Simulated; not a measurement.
TaAl₃ in space group I4/mmm (No. 139; Ta on 2a, Al on 2b, Al on 4d), DFT-r²SCAN with PAW potentials, all energies at zero smearing, with the estimated change up to a 700 eV cutoff added, with one set of potentials and settings (totals compare only within such a set). Cell of 4 atoms (1 Ta, 3 Al): -11567.031 eV.

```
element             reference phase  E (eV/atom)
-------  --------------------------  -----------
Ta       Im-3m, 1 atoms in the cell   -9944.3222
Al       Fm-3m, 1 atoms in the cell    -540.4083
```

Formation energy per atom, worked out: (-11567.031 − 1×(-9944.3222) − 3×(-540.4083))/4 = -0.371 eV/atom (-36 kJ per mol of atoms), at 0 K, without zero-point energy or fitted corrections.

Measured, for comparison: ΔH_f (eV/atom) -0.31 [room temperature; 298 K; as given in Amanda Wang, Ryan Kingsbury, Matthew McDermott et al., Scientific Reports (2021), doi:10.1038/s41598-021-94550-5] against -0.37. The calculation is for a static lattice.

The workflow started from a Materials Project entry (that database holds measured and hypothetical structures alike); the Crystallography Open Database files this formula in space group No. 139, but the cells were not matched. Its standing as an ambient phase is unchecked. The cell was relaxed with r²SCAN under the symmetry of its start; its stability against distortions is not shown here. No spin polarisation was allowed. The references are the lowest solids computed at this level, not always the standard phases. Spin–orbit coupling is left out wherever it is not named.

Potentials: the later of the program's two PAW sets.
